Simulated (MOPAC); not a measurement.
# C3H5NO (acrylamide): MNDO, part 2 of 2

MOPAC 23.2.5. Earlier steps stand in the parts before.

## (3) The doublet cation: a structure relaxation at MNDO

The input, mol.mop:

```
MNDO DISP CHARGE=1 GNORM=0.05 CYCLES=300 DOUBLET AUX(PRECISION=6) T=10M THREADS=1
C3H5NO, MNDO

C     -0.441643 1     0.124354 1     1.720797 1
C      0.152454 1    -0.439000 1     0.660475 1
C     -0.269362 1    -0.259912 1    -0.763907 1
N      0.428429 1     0.697078 1    -1.496671 1
O     -1.166718 1    -0.898860 1    -1.313597 1
H     -0.102729 1    -0.059786 1     2.740083 1
H     -1.295013 1     0.798396 1     1.660156 1
H      1.002453 1    -1.116852 1     0.787982 1
H      0.248123 1     0.861713 1    -2.461090 1
H      1.182225 1     1.211871 1    -1.107367 1
```

Launch:

```sh
$ mopac mol.mop
```

mol.out:

```text
MOPAC v23.2.5
MNDO CALCULATION RESULTS

 *  MNDO       - The MNDO Hamiltonian to be used
 *  DOUBLET    - SPIN STATE DEFINED AS A DOUBLET
 *
 *
 *
 *                 CHARGE ON SYSTEM = +1
 *
 *
 *
 *  THREADS=1  - MULTI-THREADING NOT USED
 *  CYCLES=    - DO A MAXIMUM OF 300 STEPS
 *  GNORM      - EXIT WHEN GRADIENT NORM DROPS BELOW 0.050
 *  AUX        - OUTPUT AUXILIARY INFORMATION
 *  DISP       - PRINT DISPERSION AND HYDROGEN BOND ENERGIES
MNDO DISP CHARGE=1 GNORM=0.05 CYCLES=300 DOUBLET AUX(PRECISION=6) T=10M THREADS=1
 C3H5NO, MNDO

   ATOM   CHEMICAL          X               Y               Z
  NUMBER   SYMBOL      (ANGSTROMS)     (ANGSTROMS)     (ANGSTROMS)

     1       C         -0.44164300  *   0.12435400  *   1.72079700  *
     2       C          0.15245400  *  -0.43900000  *   0.66047500  *
     3       C         -0.26936200  *  -0.25991200  *  -0.76390700  *
     4       N          0.42842900  *   0.69707800  *  -1.49667100  *
     5       O         -1.16671800  *  -0.89886000  *  -1.31359700  *
     6       H         -0.10272900  *  -0.05978600  *   2.74008300  *
     7       H         -1.29501300  *   0.79839600  *   1.66015600  *
     8       H          1.00245300  *  -1.11685200  *   0.78798200  *
     9       H          0.24812300  *   0.86171300  *  -2.46109000  *
    10       H          1.18222500  *   1.21187100  *  -1.10736700  *

          CARTESIAN COORDINATES

    NO.       ATOM           X           Y           Z

     1         C         -0.4416      0.1244      1.7208
     2         C          0.1525     -0.4390      0.6605
     3         C         -0.2694     -0.2599     -0.7639
     4         N          0.4284      0.6971     -1.4967
     5         O         -1.1667     -0.8989     -1.3136
     6         H         -0.1027     -0.0598      2.7401
     7         H         -1.2950      0.7984      1.6602
     8         H          1.0025     -1.1169      0.7880
     9         H          0.2481      0.8617     -2.4611
    10         H          1.1822      1.2119     -1.1074

           Empirical Formula: C3 H5 N O  =    10 atoms

      MOLECULAR POINT GROUP   :   C1

 DOUBLET STATE CALCULATION

          UHF CALCULATION, NO. OF ALPHA ELECTRONS =   14
                           NO. OF BETA  ELECTRONS =   13

          Geometry optimization using EF

          DIAGONAL MATRIX USED AS START HESSIAN

 CYCLE:     1 TIME:   0.000 TIME LEFT: 10.00M  GRAD.:   194.462 HEAT:  214.0895
 CYCLE:     2 TIME:   0.008 TIME LEFT: 10.00M  GRAD.:   119.340 HEAT:  209.9768
 CYCLE:     3 TIME:   0.000 TIME LEFT: 10.00M  GRAD.:    81.794 HEAT:  208.6374
 CYCLE:     4 TIME:   0.008 TIME LEFT: 10.00M  GRAD.:    62.525 HEAT:  207.5199
 CYCLE:     5 TIME:   0.008 TIME LEFT: 10.00M  GRAD.:    29.619 HEAT:  206.8719
 CYCLE:     6 TIME:   0.008 TIME LEFT: 10.00M  GRAD.:    29.043 HEAT:  206.7833
 CYCLE:     7 TIME:   0.000 TIME LEFT: 10.00M  GRAD.:    23.253 HEAT:  206.7062
 CYCLE:     8 TIME:   0.000 TIME LEFT: 10.00M  GRAD.:    23.007 HEAT:  206.6800
 CYCLE:     9 TIME:   0.000 TIME LEFT: 10.00M  GRAD.:    24.478 HEAT:  206.6754
 CYCLE:    10 TIME:   0.008 TIME LEFT: 10.00M  GRAD.:    17.893 HEAT:  206.6053
 CYCLE:    11 TIME:   0.000 TIME LEFT: 10.00M  GRAD.:    18.585 HEAT:  206.5949
 CYCLE:    12 TIME:   0.008 TIME LEFT: 10.00M  GRAD.:    16.009 HEAT:  206.5498
 CYCLE:    13 TIME:   0.008 TIME LEFT: 10.00M  GRAD.:     8.021 HEAT:  206.4850
 CYCLE:    14 TIME:   0.000 TIME LEFT: 10.00M  GRAD.:     8.715 HEAT:  206.4507
 CYCLE:    15 TIME:   0.008 TIME LEFT: 10.00M  GRAD.:     4.987 HEAT:  206.4060
 CYCLE:    16 TIME:   0.008 TIME LEFT: 10.00M  GRAD.:     5.566 HEAT:  206.3443
 CYCLE:    17 TIME:   0.000 TIME LEFT: 10.00M  GRAD.:     5.979 HEAT:  206.2809
 CYCLE:    18 TIME:   0.000 TIME LEFT: 10.00M  GRAD.:     4.408 HEAT:  206.2349
 CYCLE:    19 TIME:   0.008 TIME LEFT: 10.00M  GRAD.:     3.793 HEAT:  206.2085
 CYCLE:    20 TIME:   0.000 TIME LEFT: 10.00M  GRAD.:     3.663 HEAT:  206.1847
 CYCLE:    21 TIME:   0.000 TIME LEFT: 10.00M  GRAD.:     3.869 HEAT:  206.1566
 CYCLE:    22 TIME:   0.008 TIME LEFT: 10.00M  GRAD.:     5.409 HEAT:  206.1134
 CYCLE:    23 TIME:   0.000 TIME LEFT: 10.00M  GRAD.:     5.371 HEAT:  206.0373
 CYCLE:    24 TIME:   0.000 TIME LEFT: 10.00M  GRAD.:     5.498 HEAT:  205.9551
 CYCLE:    25 TIME:   0.008 TIME LEFT: 10.00M  GRAD.:     7.543 HEAT:  205.8784
 CYCLE:    26 TIME:   0.008 TIME LEFT: 10.00M  GRAD.:    11.493 HEAT:  205.8138
 CYCLE:    27 TIME:   0.000 TIME LEFT: 10.00M  GRAD.:     6.693 HEAT:  205.6934
 CYCLE:    28 TIME:   0.000 TIME LEFT: 10.00M  GRAD.:     8.105 HEAT:  205.5983
 CYCLE:    29 TIME:   0.008 TIME LEFT: 10.00M  GRAD.:     8.319 HEAT:  205.5399
 CYCLE:    30 TIME:   0.000 TIME LEFT: 10.00M  GRAD.:    20.462 HEAT:  205.4883
 CYCLE:    31 TIME:   0.008 TIME LEFT: 10.00M  GRAD.:    12.958 HEAT:  205.3539
 CYCLE:    32 TIME:   0.000 TIME LEFT: 10.00M  GRAD.:     4.729 HEAT:  205.2795
 CYCLE:    33 TIME:   0.000 TIME LEFT: 10.00M  GRAD.:     2.552 HEAT:  205.2610
 CYCLE:    34 TIME:   0.008 TIME LEFT: 10.00M  GRAD.:     2.521 HEAT:  205.2438
 CYCLE:    35 TIME:   0.000 TIME LEFT: 10.00M  GRAD.:     2.242 HEAT:  205.2371
 CYCLE:    36 TIME:   0.000 TIME LEFT: 10.00M  GRAD.:     2.298 HEAT:  205.2300
 CYCLE:    37 TIME:   0.008 TIME LEFT: 10.00M  GRAD.:     2.211 HEAT:  205.2207
 CYCLE:    38 TIME:   0.000 TIME LEFT: 10.00M  GRAD.:     1.908 HEAT:  205.2092
 CYCLE:    39 TIME:   0.000 TIME LEFT: 10.00M  GRAD.:     1.429 HEAT:  205.1985
 CYCLE:    40 TIME:   0.008 TIME LEFT: 10.00M  GRAD.:     1.538 HEAT:  205.1931
 CYCLE:    41 TIME:   0.000 TIME LEFT: 10.00M  GRAD.:     1.448 HEAT:  205.1895
 CYCLE:    42 TIME:   0.008 TIME LEFT: 10.00M  GRAD.:     1.554 HEAT:  205.1848
 CYCLE:    43 TIME:   0.000 TIME LEFT: 10.00M  GRAD.:     1.671 HEAT:  205.1803
 CYCLE:    44 TIME:   0.000 TIME LEFT: 10.00M  GRAD.:     3.637 HEAT:  205.1669
 CYCLE:    45 TIME:   0.008 TIME LEFT: 10.00M  GRAD.:     3.188 HEAT:  205.1509
 CYCLE:    46 TIME:   0.000 TIME LEFT: 10.00M  GRAD.:     2.038 HEAT:  205.1404
 CYCLE:    47 TIME:   0.000 TIME LEFT: 10.00M  GRAD.:     1.394 HEAT:  205.1224
 CYCLE:    48 TIME:   0.008 TIME LEFT: 10.00M  GRAD.:     2.310 HEAT:  205.0970
 CYCLE:    49 TIME:   0.008 TIME LEFT: 10.00M  GRAD.:     7.703 HEAT:  205.0895
 CYCLE:    50 TIME:   0.000 TIME LEFT: 10.00M  GRAD.:     1.898 HEAT:  205.0707
 CYCLE:    51 TIME:   0.000 TIME LEFT: 10.00M  GRAD.:     1.981 HEAT:  205.0571
 CYCLE:    52 TIME:   0.008 TIME LEFT: 10.00M  GRAD.:     1.786 HEAT:  205.0470
 CYCLE:    53 TIME:   0.000 TIME LEFT: 10.00M  GRAD.:     1.449 HEAT:  205.0390
 CYCLE:    54 TIME:   0.008 TIME LEFT: 10.00M  GRAD.:     2.616 HEAT:  205.0226
 CYCLE:    55 TIME:   0.000 TIME LEFT: 10.00M  GRAD.:     1.806 HEAT:  205.0179
 CYCLE:    56 TIME:   0.016 TIME LEFT: 10.00M  GRAD.:     3.259 HEAT:  205.0118
 CYCLE:    57 TIME:   0.000 TIME LEFT: 10.00M  GRAD.:     1.107 HEAT:  205.0085
 CYCLE:    58 TIME:   0.000 TIME LEFT: 10.00M  GRAD.:     1.142 HEAT:  205.0074
 CYCLE:    59 TIME:   0.008 TIME LEFT: 10.00M  GRAD.:     0.775 HEAT:  205.0064
 CYCLE:    60 TIME:   0.000 TIME LEFT: 10.00M  GRAD.:     0.564 HEAT:  205.0056
 CYCLE:    61 TIME:   0.000 TIME LEFT: 10.00M  GRAD.:     0.698 HEAT:  205.0050
 CYCLE:    62 TIME:   0.008 TIME LEFT: 10.00M  GRAD.:     0.633 HEAT:  205.0039
 CYCLE:    63 TIME:   0.000 TIME LEFT: 10.00M  GRAD.:     0.384 HEAT:  205.0036
 CYCLE:    64 TIME:   0.008 TIME LEFT: 10.00M  GRAD.:     2.494 HEAT:  205.0101
 CYCLE:    65 TIME:   0.008 TIME LEFT: 10.00M  GRAD.:     0.359 HEAT:  205.0034
 CYCLE:    66 TIME:   0.000 TIME LEFT: 10.00M  GRAD.:     0.532 HEAT:  205.0034
 CYCLE:    67 TIME:   0.000 TIME LEFT: 10.00M  GRAD.:     0.362 HEAT:  205.0031
 CYCLE:    68 TIME:   0.008 TIME LEFT: 10.00M  GRAD.:     0.103 HEAT:  205.0030
 CYCLE:    69 TIME:   0.000 TIME LEFT: 10.00M  GRAD.:     0.121 HEAT:  205.0029
 CYCLE:    70 TIME:   0.000 TIME LEFT: 10.00M  GRAD.:     0.888 HEAT:  205.0036
 CYCLE:    71 TIME:   0.008 TIME LEFT: 10.00M  GRAD.:     0.289 HEAT:  205.0029
 CYCLE:    72 TIME:   0.000 TIME LEFT: 10.00M  GRAD.:     0.291 HEAT:  205.0029
 CYCLE:    73 TIME:   0.000 TIME LEFT: 10.00M  GRAD.:     0.164 HEAT:  205.0028
 CYCLE:    74 TIME:   0.008 TIME LEFT: 10.00M  GRAD.:     0.314 HEAT:  205.0029
 CYCLE:    75 TIME:   0.000 TIME LEFT: 10.00M  GRAD.:     0.083 HEAT:  205.0028
 CYCLE:    76 TIME:   0.000 TIME LEFT: 10.00M  GRAD.:     0.219 HEAT:  205.0029
 CYCLE:    77 TIME:   0.008 TIME LEFT: 10.00M  GRAD.:     0.083 HEAT:  205.0028
 CYCLE:    78 TIME:   0.000 TIME LEFT: 10.00M  GRAD.:     1.214 HEAT:  205.0043
 CYCLE:    79 TIME:   0.008 TIME LEFT: 10.00M  GRAD.:     0.130 HEAT:  205.0028
 CYCLE:    80 TIME:   0.000 TIME LEFT: 10.00M  GRAD.:     0.202 HEAT:  205.0029
 CYCLE:    81 TIME:   0.000 TIME LEFT: 10.00M  GRAD.:     0.116 HEAT:  205.0028
 CYCLE:    82 TIME:   0.000 TIME LEFT: 10.00M  GRAD.:     0.405 HEAT:  205.0030
 CYCLE:    83 TIME:   0.008 TIME LEFT: 10.00M  GRAD.:     0.094 HEAT:  205.0028
 CYCLE:    84 TIME:   0.000 TIME LEFT: 10.00M  GRAD.:     0.046 HEAT:  205.0028

     GRADIENT =  0.04624 IS LESS THAN CUTOFF =  0.05000

 -------------------------------------------------------------------------------
 MNDO DISP CHARGE=1 GNORM=0.05 CYCLES=300 DOUBLET AUX(PRECISION=6) T=10M THREADS=1
 C3H5NO, MNDO

     GEOMETRY OPTIMISED USING EIGENVECTOR FOLLOWING (EF).
     SCF FIELD WAS ACHIEVED

                              MNDO CALCULATION

          FINAL HEAT OF FORMATION =        205.00279 KCAL/MOL =     857.73166 KJ/MOL

          TOTAL ENERGY            =     -22451.55245 KCAL/MOL = ELECTRONIC ENERGY + CORE-CORE REPULSION
          ENERGY OF ATOMS         =      22656.50465 KCAL/MOL
                              SUM =        204.95220 KCAL/MOL
          DISPERSION ENERGY       =          0.00000 KCAL/MOL
          MM CORR. FOR -CO-NH-    =          0.05059 KCAL/MOL
                              SUM =        205.00279 KCAL/MOL = FINAL HEAT OF FORMATION

          TOTAL ENERGY            =       -973.59146 EV
          ELECTRONIC ENERGY       =      -3008.65755 EV
          CORE-CORE REPULSION     =       2035.06609 EV
          COSMO AREA              =        112.33 SQUARE ANGSTROMS
          COSMO VOLUME            =         95.76 CUBIC ANGSTROMS

          GRADIENT NORM           =          0.04624          =       0.01462 PER ATOM
          IONIZATION POTENTIAL    =         15.537475 EV
          ALPHA SOMO LUMO (EV)    =        -15.610 -7.723
          BETA  SOMO LUMO (EV)    =        -15.537 -8.978
          NO. OF ALPHA ELECTRONS  =         14
          NO. OF BETA  ELECTRONS  =         13
          MOLECULAR WEIGHT        =         71.0786         POINT GROUP:  C1

          MOLECULAR DIMENSIONS (Angstroms)

            Atom       Atom       Distance
            H     9    H     6     5.35887
            H    10    O     5     3.13841
            H     7    H     8     2.26174

          SCF CALCULATIONS        =         93

          WALL-CLOCK TIME         =      0.297 SECONDS
          COMPUTATION TIME        =      0.282 SECONDS

   ATOM   CHEMICAL          X               Y               Z
  NUMBER   SYMBOL      (ANGSTROMS)     (ANGSTROMS)     (ANGSTROMS)

     1       C         -0.56794546  *  -0.02952243  *   1.77133399  *
     2       C          0.22624801  *  -0.34845416  *   0.64369127  *
     3       C         -0.23289250  *  -0.15785938  *  -0.78820223  *
     4       N          0.53537895  *   0.60920325  *  -1.62128078  *
     5       O         -1.28042146  *  -0.70324403  *  -1.13331170  *
     6       H         -0.10315224  *   0.20821959  *   2.73326934  *
     7       H         -1.66164299  *   0.00358081  *   1.74568565  *
     8       H          1.20598514  *  -0.82369939  *   0.78714264  *
     9       H          0.28985865  *   0.72920559  *  -2.58571917  *
    10       H          1.41370349  *   0.99257160  *  -1.34703295  *

                             CARTESIAN COORDINATES

   1    C       -0.567945457    -0.029522434     1.771333989
   2    C        0.226248012    -0.348454160     0.643691265
   3    C       -0.232892497    -0.157859383    -0.788202229
   4    N        0.535378953     0.609203251    -1.621280776
   5    O       -1.280421461    -0.703244029    -1.133311697
   6    H       -0.103152236     0.208219591     2.733269345
   7    H       -1.661642993     0.003580812     1.745685646
   8    H        1.205985135    -0.823699394     0.787142641
   9    H        0.289858649     0.729205587    -2.585719170
  10    H        1.413703486     0.992571601    -1.347032954

           Empirical Formula: C3 H5 N O  =    10 atoms

      MOLECULAR POINT GROUP   :   C1

          ALPHA EIGENVALUES
 -49.03915 -42.35864 -39.50276 -31.64723 -26.64133 -23.91562 -23.14315 -22.18728
 -21.28970 -20.39247 -19.69711 -17.86083 -16.60663 -15.60988  -7.72266  -4.15553
  -3.32583  -2.81744  -2.58827  -2.28144  -1.97142  -1.75831   1.00493   1.53479
   2.37768

           BETA EIGENVALUES
 -48.70275 -41.40648 -39.38225 -31.17158 -26.44157 -23.77485 -22.98318 -21.93112
 -21.12872 -20.28319 -19.49459 -16.16317 -15.53747  -8.97787  -6.06337  -4.03435
  -3.16314  -2.50284  -2.36965  -2.01721  -1.77414  -1.58546   1.02377   1.49729
   2.43851

              NET ATOMIC CHARGES AND DIPOLE CONTRIBUTIONS

  ATOM NO.   TYPE          CHARGE      No. of ELECS.   s-Pop       p-Pop
    1          C           0.279902        3.7201     1.29089     2.42921
    2          C           0.109670        3.8903     1.28630     2.60403
    3          C           0.341725        3.6583     1.18013     2.47814
    4          N          -0.355774        5.3558     1.44873     3.90705
    5          O          -0.250280        6.2503     1.89334     4.35694
    6          H           0.128769        0.8712     0.87123
    7          H           0.141483        0.8585     0.85852
    8          H           0.147927        0.8521     0.85207
    9          H           0.242344        0.7577     0.75766
   10          H           0.214233        0.7858     0.78577
 DIPOLE           X         Y         Z       TOTAL
 POINT-CHG.     2.320     1.281     5.949     6.512
 HYBRID         0.699     0.144     0.091     0.719
 SUM            3.018     1.425     6.040     6.901

          ATOMIC ORBITAL ELECTRON POPULATIONS

     Atom    s        px        py        pz
    1  C   1.29089   0.99476   0.52547   0.90898
    2  C   1.28630   0.91078   0.73018   0.96307
    3  C   1.18013   0.84334   0.81924   0.81556
    4  N   1.44873   1.23575   1.52812   1.14318
    5  O   1.89334   1.21772   1.39600   1.74321
    6  H   0.87123
    7  H   0.85852
    8  H   0.85207
    9  H   0.75766
   10  H   0.78577

                    (SZ)    =    0.500000
                    (S**2)  =    0.766364

          ATOMIC ORBITAL SPIN POPULATIONS

    Atom   Total    s     px     py     pz
         Atomic
    1  C  0.4468  0.017  0.010  0.373  0.046
    2  C  0.5314  0.022  0.147  0.343  0.021
    3  C -0.0519 -0.006 -0.009 -0.030 -0.007
    4  N -0.0330 -0.005 -0.011 -0.010 -0.007
    5  O  0.1496  0.001  0.029  0.072  0.047
    6  H -0.0120 -0.012
    7  H -0.0138 -0.014
    8  H -0.0166 -0.017
    9  H -0.0010 -0.001
   10  H  0.0004  0.000

 *                    *
 * JOB ENDED NORMALLY *
 *                    *

 TOTAL JOB TIME:             0.30 SECONDS

 == MOPAC DONE ==
```

Wall time 0.32 s (1 thread of Arm Neoverse N1, shared host).

The path in brief:

```csv
step,energy from the first frame kept (eV),largest force (eV/Å)
0,0.0000,5.7366
4,-0.3130,0.8286
8,-0.3215,0.6557
12,-0.3298,0.1810
16,-0.3386,0.1463
20,-0.3440,0.0761
24,-0.3561,0.1435
28,-0.3707,0.1839
32,-0.3828,0.0626
36,-0.3846,0.0558
40,-0.3859,0.0414
44,-0.3876,0.0688
48,-0.3903,0.1668
52,-0.3925,0.0347
56,-0.3938,0.0243
60,-0.3939,0.0156
64,-0.3940,0.0083
68,-0.3940,0.0025
72,-0.3940,0.0043
76,-0.3940,0.0020
80,-0.3940,0.0026
83,-0.3940,0.0015
```

After the run. Bond lengths: C1–C2 1.416 Å, C2–C3 1.516 Å, C3–N4 1.368 Å, C3–O5 1.230 Å, C1–H6 1.094 Å, C1–H7 1.094 Å, C2–H8 1.098 Å, N4–H9 1.002 Å, N4–H10 0.997 Å. Some angles: C1–C2–C3 123.7°, C2–C3–N4 118.4°, C2–C3–O5 117.8°, N4–C3–O5 123.8°, C1–C2–H8 119.6°, C3–C2–H8 116.6°, C2–C1–H6 120.7°, C2–C1–H7 123.3°, C3–N4–H9 121.0°, C3–N4–H10 122.9°.

## (4) Outcome

This closing draws on all 2 parts.

At MNDO:

```
                                                               quantity           value
                                   run 1, MNDO: total energy at the end    -36.14257 Eh
                                             run 1, MNDO: dipole moment          3.50 D
                                               run 1, MNDO: HOMO energy       -10.57 eV
                                               run 1, MNDO: LUMO energy         0.58 eV
                                             run 1, MNDO: HOMO–LUMO gap        11.15 eV
                                         run 1, MNDO: heat of formation  -23.3 kcal/mol
                                doublet cation: total energy at the end    -35.77883 Eh
                             doublet cation: HOMO energy (over α and β)       -15.54 eV
                             doublet cation: LUMO energy (over α and β)        -8.98 eV
                                      doublet cation: heat of formation  205.0 kcal/mol
                                                   doublet cation: ⟨S²⟩           0.766
adiabatic ionisation energy (to the doublet cation, no zero-point term)        9.899 eV
```

The adiabatic ionisation energy (to the doublet cation, no zero-point term) is 9.90 eV (228 kcal/mol). The optimisation (run 1, MNDO) took 119 steps and changed the energy by -0.311 eV. The measured heat of formation at 298 K is -31.1 kcal/mol (CRC Handbook of Chemistry and Physics); the method is off by +7.8 kcal/mol. The optimisation (doublet cation) took 83 steps and changed the energy by -0.394 eV.
